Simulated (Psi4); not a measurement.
**A workflow on ClF (chlorine monofluoride)**

Wanted: a structure relaxation (r2SCAN-3c/def2-mTZVPP), then vibrational wavenumbers, then a single-point energy (FNO-CCSD(T)/cc-pVTZ) of ClF (chlorine monofluoride). 

The results are computed with Psi4 1.11.

**Measured values to compare with.**

NIST CCCBDB quotes, for the gas: dipole moment 0.88 D.

The runs below are set against these values where they give the same quantity.

### 1 The system as given

ClF: 2 atoms, total charge 0, spin state singlet. SMILES: `FCl`. The coordinates come from a PBE0-D4/def2-TZVP relaxation. The run starts from this shape.

Bond lengths: F1–Cl2 1.620 Å.

### 2 A structure relaxation at r2SCAN-3c/def2-mTZVPP (density fitting) (run 1)

Input file calc.dat:

```
memory 1600 mb

molecule {
  F
  Cl 1 R2

  R2 = 1.61967
  symmetry c1
}

set geom_maxiter 60

optimize("r2scan-3c")
```

Launch:

```sh
$ psi4 -n 1 calc.dat calc.out
```

calc.out:

```text
[...]
  Running in c1 symmetry.
[...]
  Nuclear repulsion =   49.988030421326577
[...]
  Multiplicity = 1
[...]
  Nalpha       = 13
  Nbeta        = 13
[...]
    Number of basis functions: 51
[...]
   @DF-RKS iter   1:  -559.90780072293148   -7.96707e-02   5.58814e-03 ADIIS/DIIS
[...]
   @DF-RKS iter   7:  -559.93053598325719   -3.41061e-13   2.71740e-09 DIIS
[...]
    Orbital Energies [Eh]
    ---------------------
    Doubly Occupied:
       1A   -101.302820     2A    -24.544914     3A     -9.452231
       4A     -7.205687     5A     -7.184904     6A     -7.184904
       7A     -1.197693     8A     -0.799791     9A     -0.511524
      10A     -0.442740    11A     -0.442740    12A     -0.302636
      13A     -0.302636
[...]
  @DF-RKS Final Energy:  -559.93053598325719
   => Energetics <=
    Nuclear Repulsion Energy =             48.8469578525492949
    One-Electron Energy =                -871.2804495384082202
    Two-Electron Energy =                 301.0670052164368826
    DFT Exchange-Correlation Energy =     -38.5685188178009071
    Empirical Dispersion Energy =           0.0044693039658549
    VV10 Nonlocal Energy =                  0.0000000000000000
    Total Energy =                       -559.9305359832571867
[...]
 Multipole Moments:
 ------------------------------------------------------------------------------------
     Multipole            Electronic (a.u.)      Nuclear  (a.u.)        Total (a.u.)
 ------------------------------------------------------------------------------------
 L = 1.  Multiply by 2.5417464519 to convert [e a0] to [Debye]
 Dipole X            :         -0.0000000            0.0000000           -0.0000000
 Dipole Y            :         -0.0000000            0.0000000           -0.0000000
 Dipole Z            :         -0.1319283            0.4790103            0.3470821
 Magnitude           :                                                    0.3470821
[...]
  -Total Gradient:
     Atom            X                  Y                   Z
    ------   -----------------  -----------------  -----------------
       1       -0.000000000000    -0.000000000000     0.000058799766
       2       -0.000000000001     0.000000000000    -0.000080188635
[...]
    Final optimized geometry and variables:
    Molecular point group: c1
    Full point group: C_inf_v
    Geometry (in Angstrom), charge = 0, multiplicity = 1:
    F
    CL            1          R2
    R2        =    1.6575057443
    Psi4 run time: 0:00:20.47
[...]
```

The script printed:

```text
Optimizer: Optimization complete!
```

Wall time 23 s (1 thread of Intel Xeon Platinum 8259CL at 2.50GHz (Skylake/Cascade Lake), shared host); peak memory 0.38 GiB.

The path in brief:

| step | energy from the first frame kept (eV) | largest force (eV/Å) |
| --- | --- | --- |
| 0 | 0.0000 | 1.1321 |
| 1 | -0.0177 | 0.3787 |
| 2 | -0.0200 | 0.0367 |
| 3 | -0.0200 | 0.0041 |

After the run. Bond lengths: F1–Cl2 1.658 Å.

### 3 Vibrational wavenumbers at r2SCAN-3c/def2-mTZVPP (density fitting) (run 2)

Input file clf.xyz:

```xyz
2
ClF
F      0.000000     0.000000     0.006774
Cl     0.000000     0.000000     1.664280
```

Input file job.py:

```python
import psi4

psi4.set_memory(1600000000)
psi4.set_num_threads(1)
psi4.core.set_output_file('output.dat', False)

with open('clf.xyz') as f:
    atoms = ''.join(f.readlines()[2:])
molecule = psi4.geometry('0 1\n' + atoms + 'symmetry c1')

options = {'t': 400.0, 'rotational_symmetry_number': 1}
psi4.set_options(options)

result = psi4.frequencies("r2scan-3c", molecule=molecule)
print(f'r2scan-3c energy: {result:.10f} Eh')
for k, v in sorted(psi4.core.scalar_variables().items()):
    print(f'{k:45s} {v:18.10f}')
```

Launch:

```sh
$ python job.py
```

output.dat:

```text
[...]
  Running in c1 symmetry.
[...]
  Nuclear repulsion =   48.846950317229620
[...]
  Multiplicity = 1
[...]
  Nalpha       = 13
  Nbeta        = 13
[...]
    Number of basis functions: 51
[...]
   @DF-RKS iter   1:  -559.90753843920254   -1.20916e-01   5.63750e-03 ADIIS/DIIS
[...]
   @DF-RKS iter   9:  -559.93053607355216   -4.66116e-12   5.31679e-09 DIIS
[...]
    Orbital Energies [Eh]
    ---------------------
    Doubly Occupied:
       1A   -101.302767     2A    -24.544935     3A     -9.452189
       4A     -7.205643     5A     -7.184860     6A     -7.184860
       7A     -1.197945     8A     -0.799737     9A     -0.511622
      10A     -0.442890    11A     -0.442890    12A     -0.302552
      13A     -0.302552
[...]
  @DF-RKS Final Energy:  -559.93053607355216
   => Energetics <=
    Nuclear Repulsion Energy =             48.8691842887009926
    One-Electron Energy =                -871.3242448132964455
    Two-Electron Energy =                 301.0889271475207920
    DFT Exchange-Correlation Energy =     -38.5688706708316289
    Empirical Dispersion Energy =           0.0044679743542024
    VV10 Nonlocal Energy =                  0.0000000000000000
    Total Energy =                       -559.9305360735521617
[...]
 Multipole Moments:
 ------------------------------------------------------------------------------------
     Multipole            Electronic (a.u.)      Nuclear  (a.u.)        Total (a.u.)
 ------------------------------------------------------------------------------------
 L = 1.  Multiply by 2.5417464519 to convert [e a0] to [Debye]
 Dipole X            :         -0.0000000            0.0000000           -0.0000000
 Dipole Y            :         -0.0000000            0.0000000           -0.0000000
 Dipole Z            :         -0.1324751            0.4787925            0.3463173
 Magnitude           :                                                    0.3463173
[...]
  -Total Gradient:
     Atom            X                  Y                   Z
    ------   -----------------  -----------------  -----------------
       1       -0.000000000000    -0.000000000000     0.000452757964
       2        0.000000000001    -0.000000000000    -0.000474241763
[...]
  ==> Harmonic Vibrational Analysis <==
[...]
  Freq [cm^-1]                 769.7081
[...]
  IR activ [km/mol]            22.7819
[...]
  Total E_0, Enthalpy at 0 [K]                                                         -559.92878246 [Eh]
[...]
  Total H, Enthalpy at  400.00 [K]                                                     -559.92411412 [Eh]
[...]
  Total G, Gibbs energy at  400.00 [K]                                                 -559.95878494 [Eh]
[...]
```

On the terminal:

```text
r2scan-3c energy: -559.9305359830 Eh
CURRENT ENERGY                                   -559.9305359830
CURRENT REFERENCE ENERGY                         -559.9305359830
DD SOLVATION ENERGY                                 0.0000000000
DFT FUNCTIONAL TOTAL ENERGY                      -559.9350052874
DFT TOTAL ENERGY                                 -559.9305359830
DFT VV10 ENERGY                                     0.0000000000
DFT XC ENERGY                                     -38.5685187371
DISPERSION CORRECTION ENERGY                       -0.0001148363
ENTHALPY                                         -559.9241141231
ENTHALPY CORRECTION                                 0.0064218598
FINDIF NUMBER                                       7.0000000000
GIBBS FREE ENERGY                                -559.9587849385
GIBBS FREE ENERGY CORRECTION                       -0.0282489555
GRID ELECTRONS ALPHA                               12.9999944295
GRID ELECTRONS BETA                                12.9999944295
GRID ELECTRONS TOTAL                               25.9999888590
NUCLEAR REPULSION ENERGY                           48.8469503172
ONE-ELECTRON ENERGY                              -871.2804346743
PCM POLARIZATION ENERGY                             0.0000000000
PE ENERGY                                           0.0000000000
R2SCAN3C DISPERSION CORRECTION ENERGY              -0.0001148363
SCF ITERATION ENERGY                             -559.9305359830
SCF ITERATIONS                                      9.0000000000
SCF TOTAL ENERGY                                 -559.9305359830
THERMAL ENERGY                                   -559.9253808473
THERMAL ENERGY CORRECTION                           0.0051551356
TWO-ELECTRON ENERGY                               301.0669978067
ZERO K ENTHALPY                                  -559.9287824589
ZPVE                                                0.0017535241
```

Wall time 34 s (1 thread of Intel Xeon Platinum 8259CL at 2.50GHz (Skylake/Cascade Lake), shared host); peak memory 0.38 GiB.

### 4 The energy at FNO-CCSD(T)/cc-pVTZ (run 3)

Input file job.in:

```
memory 1600 mb

molecule {
  0 1
  F      0.000000     0.000000     0.006774
  Cl     0.000000     0.000000     1.664280
  units angstrom
}

set basis cc-pVTZ
set reference rhf
set scf_type pk
set freeze_core true

energy("fno-ccsd(t)")
print_variables()
```

Launch:

```sh
$ psi4 -n 1 job.in job.out
```

job.out:

```text
[...]
  Running in c2v symmetry.
[...]
  Nuclear repulsion =   48.846950317229620
[...]
  Multiplicity = 1
[...]
  Nalpha       = 13
  Nbeta        = 13
[...]
    Number of basis functions: 64
[...]
   @RHF iter   1:  -558.87589049270491   -3.81388e-01   6.95017e-03 ADIIS/DIIS
[...]
   @RHF iter  10:  -558.89906157027826   -7.95808e-13   4.98323e-09 DIIS
[...]
    Orbital Energies [Eh]
    ---------------------
    Doubly Occupied:
       1A1  -104.938932     2A1   -26.352493     3A1   -10.656122
       4A1    -8.123417     1B2    -8.119443     1B1    -8.119443
       5A1    -1.626621     6A1    -1.105704     2B2    -0.716458
       2B1    -0.716458     7A1    -0.688668     3B1    -0.495418
       3B2    -0.495418
[...]
  @RHF Final Energy:  -558.89906157027826
   => Energetics <=
    Nuclear Repulsion Energy =             48.8469503172296200
    One-Electron Energy =                -871.1828383475572082
    Two-Electron Energy =                 263.4368264600493603
    Total Energy =                       -558.8990615702782634
[...]
 Multipole Moments:
 ------------------------------------------------------------------------------------
     Multipole            Electronic (a.u.)      Nuclear  (a.u.)        Total (a.u.)
 ------------------------------------------------------------------------------------
 L = 1.  Multiply by 2.5417464519 to convert [e a0] to [Debye]
 Dipole X            :          0.0000000            0.0000000            0.0000000
 Dipole Y            :          0.0000000            0.0000000            0.0000000
 Dipole Z            :          0.0353241            0.4790104            0.5143345
 Magnitude           :                                                    0.5143345
[...]
      * MP2 total energy:                   -559.345624777087
[...]
      * MP2 total energy:                   -559.345624777087
[...]
      * MP3 total energy:                   -559.359375976975
[...]
      * CCSD total energy:                  -559.363010605248
[...]
      * CCSD(T) total energy                -559.379742029339
[...]
```

It took 14 s on 1 thread of Intel Xeon Platinum 8259CL at 2.50GHz (Skylake/Cascade Lake), shared host; peak memory 0.43 GiB.

### 5 Summary of results

| quantity | value |
| --- | --- |
| run 1, r2SCAN-3c/def2-mTZVPP: total energy at the end | -559.93054 Eh |
| run 1, r2SCAN-3c/def2-mTZVPP: dipole moment | 0.88 D |
| run 1, r2SCAN-3c/def2-mTZVPP: HOMO energy | -8.24 eV |
| run 1, r2SCAN-3c/def2-mTZVPP: LUMO energy | -4.48 eV |
| run 1, r2SCAN-3c/def2-mTZVPP: HOMO–LUMO gap | 3.76 eV |
| run 1, r2SCAN-3c/def2-mTZVPP: bond length | 1.658 Å |
| run 2, r2SCAN-3c/def2-mTZVPP: harmonic wavenumber | 770 cm⁻¹ |
| run 2, r2SCAN-3c/def2-mTZVPP: zero-point energy | 4.6 kJ/mol |
| run 2, r2SCAN-3c/def2-mTZVPP: ideal-gas entropy at 400 K (symmetry number 1 as used) | 54.4 cal/(mol K) |
| run 3, FNO-CCSD(T)/cc-pVTZ: total energy | -559.37974 Eh |
| run 3, FNO-CCSD(T)/cc-pVTZ: HOMO energy (Hartree–Fock orbitals) | -13.48 eV |
| run 3, FNO-CCSD(T)/cc-pVTZ: LUMO energy (Hartree–Fock orbitals) | 1.48 eV |
| run 3, FNO-CCSD(T)/cc-pVTZ: HOMO–LUMO gap (Hartree–Fock orbitals) | 14.96 eV |
| run 3, FNO-CCSD(T)/cc-pVTZ: correlation energy (6 core orbitals frozen) | -480.7 mEh |
| run 3, FNO-CCSD(T)/cc-pVTZ: (T) correction | -16.73 mEh |
| run 3, FNO-CCSD(T)/cc-pVTZ: T1 diagnostic | 0.011 |

The optimisation (run 1, r2SCAN-3c/def2-mTZVPP) took 4 steps and changed the energy by -0.020 eV. At r2SCAN-3c/def2-mTZVPP: Experiment gives 0.88 D for the dipole moment (NIST CCCBDB), so the computed value is within 0.01 D. The one mode (run 2, r2SCAN-3c/def2-mTZVPP) is real, so the shape is a minimum at this level. The triples (run 3, FNO-CCSD(T)/cc-pVTZ) make up 3.5 % of the correlation energy.
